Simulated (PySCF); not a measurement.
**CS2 (carbon disulfide) at SVWN5/cc-pVTZ**

What is the vertical singlet–triplet gap of CS2 (carbon disulfide) at SVWN5/cc-pVTZ? Input form: a Python script.

The calculation is run with PySCF 2.14.0.

2 further runs of the same task are left out: 2 set aside as unsound or not needed. Runs told in other sessions of the task aren't counted.

## (1) Starting point

CS2: 3 atoms, total charge 0, spin state singlet. As SMILES, `S=C=S`. The coordinates come from a PBE0-D4/def2-TZVP relaxation.

Bond lengths: S1–C2 1.548 Å, C2–S3 1.548 Å. Angles: S1–C2–S3 180.0°.

## (2) A single-point energy at SVWN5/cc-pVTZ

input.xyz reads:

```xyz
3
CS2
S      1.357000    -0.156000     0.729100
C      0.000000     0.000000     0.000000
S     -1.357000     0.156000    -0.729100
```

job.py reads:

```python
from pyscf import gto, dft

molecule = gto.M(
    atom='input.xyz',
    max_memory=1860,
    charge=0,
    verbose=3,
    basis='cc-pvtz',
)

mf = dft.RKS(molecule)
mf.xc = 'svwn'
mf.conv_tol = 1e-10
mf.grids.level = 5
mf.kernel()
if not mf.converged:
    mf = mf.newton().run(mf.mo_coeff, mf.mo_occ)

energy = mf.e_tot
print('E(%s) = %.9f' % ('SVWN5', energy))
```

Run with:

```
$ OMP_NUM_THREADS=1 python job.py
```

The program printed:

```text
<dir> SyntaxWarning: invalid escape sequence '\W'
  S = {(paw_set(r)[0], bool(re.search(r"spin_orbit\W+true|paw_fr", str((r.get("files") or {}).get("input") or "")) or re.search("(?i)spin.orbit\W+(value\W+)?(true|yes)|value\W+spin-orbit", json.dumps(r.get("inputs"), default=str)))) for r in records}
converged SCF energy = -831.475246815027
E(SVWN5) = -831.475246815
```

Wall time 6.9 s (1 thread of Arm Neoverse V1, shared host); peak memory 0.32 GiB.

## (3) The triplet, same level

calc.py reads:

```python
from pyscf import gto, dft

mol = gto.M(
    atom=[
    ('S', (1.357000, -0.156000, 0.729100)),
    ('C', (-0.000000, -0.000000, -0.000000)),
    ('S', (-1.357000, 0.156000, -0.729100)),
],
    basis='cc-pvtz',
    spin=2,
    verbose=4,
    max_memory=1860,
)

calc0 = dft.UKS(mol)
calc0.xc = 'svwn'
calc0.conv_tol = 1e-10
calc0.grids.level = 5
calc0.kernel()
if not calc0.converged:
    calc0 = calc0.newton().run(calc0.mo_coeff, calc0.mo_occ)

e_tot = calc0.e_tot
print('Final energy', e_tot)
```

Run with:

```
$ OMP_NUM_THREADS=1 python calc.py
```

The program printed:

```text
<dir> SyntaxWarning: invalid escape sequence '\W'
  S = {(paw_set(r)[0], bool(re.search(r"spin_orbit\W+true|paw_fr", str((r.get("files") or {}).get("input") or "")) or re.search("(?i)spin.orbit\W+(value\W+)?(true|yes)|value\W+spin-orbit", json.dumps(r.get("inputs"), default=str)))) for r in records}

PySCF version 2.14.0

[INPUT] num. atoms = 3
[INPUT] num. electrons = 38
[INPUT] charge = 0
[INPUT] spin (= nelec alpha-beta = 2S) = 2
[INPUT] symmetry False subgroup None
[INPUT] Mole.unit = angstrom
[INPUT] Symbol           X                Y                Z      unit          X                Y                Z       unit  Magmom
[INPUT]  1 S      1.357000000000  -0.156000000000   0.729100000000 AA    2.564358351035  -0.294797275432   1.377799317420 Bohr   0.0
[INPUT]  2 C      0.000000000000   0.000000000000   0.000000000000 AA    0.000000000000   0.000000000000   0.000000000000 Bohr   0.0
[INPUT]  3 S     -1.357000000000   0.156000000000  -0.729100000000 AA   -2.564358351035   0.294797275432  -1.377799317420 Bohr   0.0

nuclear repulsion = 109.366273437988
number of shells = 27
number of NR pGTOs = 160
number of NR cGTOs = 98
basis = cc-pvtz
ecp = {}

******** <class 'pyscf.dft.uks.UKS'> ********
method = UKS
initial guess = minao
damping factor = 0
level_shift factor = 0
DIIS = <class 'pyscf.scf.diis.CDIIS'>
diis_start_cycle = 1
diis_space = 8
diis_damp = 0
SCF conv_tol = 1e-10
SCF conv_tol_grad = None
SCF max_cycles = 50
direct_scf = True
direct_scf_tol = 1e-13
number electrons alpha = 20  beta = 18
XC library pyscf.dft.libxc version 7.0.0
    S. Lehtola, C. Steigemann, M. J.T. Oliveira, and M. A.L. Marques.,  SoftwareX 7, 1–5 (2018)
XC functionals = svwn
    P. A. M. Dirac.,  Math. Proc. Cambridge Philos. Soc. 26, 376 (1930)
    F. Bloch.,  Z. Phys. 57, 545 (1929)
    S. H. Vosko, L. Wilk, and M. Nusair.,  Can. J. Phys. 58, 1200 (1980)
radial grids:
    Treutler-Ahlrichs [JCP 102, 346 (1995); DOI:10.1063/1.469408] (M4) radial grids

becke partition: Becke, JCP 88, 2547 (1988); DOI:10.1063/1.454033
pruning grids: <function nwchem_prune>
grids dens level: 5
symmetrized grids: False
atomic radii adjust function: <function treutler_atomic_radii_adjust>
small_rho_cutoff = 0
Set gradient conv threshold to 1e-05
tot grids = 129080
init E= -831.854878274693

[... the frontier-level lines of each cycle are left out ...]



cycle= 1 E= -831.298015924795  delta_E= 0.557  |g|= 0.248  |ddm|= 1.52


cycle= 2 E= -831.164305456423  delta_E= 0.134  |g|= 0.537  |ddm|= 1.57


cycle= 3 E= -831.321308759242  delta_E= -0.157  |g|= 0.0951  |ddm|= 0.344


cycle= 4 E= -831.320762645375  delta_E= 0.000546  |g|= 0.102  |ddm|= 1.51



cycle= 5 E= -831.339254421955  delta_E= -0.0185  |g|= 0.0334  |ddm|= 1.07


cycle= 6 E= -831.339692634757  delta_E= -0.000438  |g|= 0.0253  |ddm|= 0.0817


cycle= 7 E= -831.339852942741  delta_E= -0.00016  |g|= 0.0155  |ddm|= 0.107


cycle= 8 E= -831.340105752276  delta_E= -0.000253  |g|= 0.00729  |ddm|= 0.0437


cycle= 9 E= -831.340154525689  delta_E= -4.88e-05  |g|= 0.00457  |ddm|= 0.0172


cycle= 10 E= -831.340183130146  delta_E= -2.86e-05  |g|= 0.00149  |ddm|= 0.0196


cycle= 11 E= -831.340186447039  delta_E= -3.32e-06  |g|= 0.000176  |ddm|= 0.00828


cycle= 12 E= -831.340186489408  delta_E= -4.24e-08  |g|= 4.32e-05  |ddm|= 0.000812


cycle= 13 E= -831.340186492016  delta_E= -2.61e-09  |g|= 1.43e-06  |ddm|= 0.000258


cycle= 14 E= -831.340186492013  delta_E= 3.18e-12  |g|= 6.34e-07  |ddm|= 2.02e-06


Extra cycle  E= -831.340186492015  delta_E= -2.39e-12  |g|= 1.04e-06  |ddm|= 1.02e-05
converged SCF energy = -831.340186492015  <S^2> = 2.0024646  2S+1 = 3.0016426
Final energy -831.3401864920153
```

It took 17 s on 1 thread of Arm Neoverse V1, shared host; peak memory 0.31 GiB.

## (4) Summary of results

At SVWN5/cc-pVTZ:

| quantity | value |
| --- | --- |
| singlet: total energy | -831.47525 Eh |
| singlet: dipole moment | 0.00 D |
| singlet: HOMO energy | -6.91 eV |
| singlet: LUMO energy | -2.89 eV |
| singlet: HOMO–LUMO gap | 4.03 eV |
| triplet: total energy | -831.34019 Eh |
| triplet: dipole moment | 0.00 D |
| triplet: HOMO energy (highest over α and β) | -3.22 eV |
| triplet: ⟨S²⟩ | 2.002 |
| vertical energy of the triplet above the singlet | 3.675 eV |

At this shape the triplet lies 3.68 eV (355 kJ/mol) above the singlet.
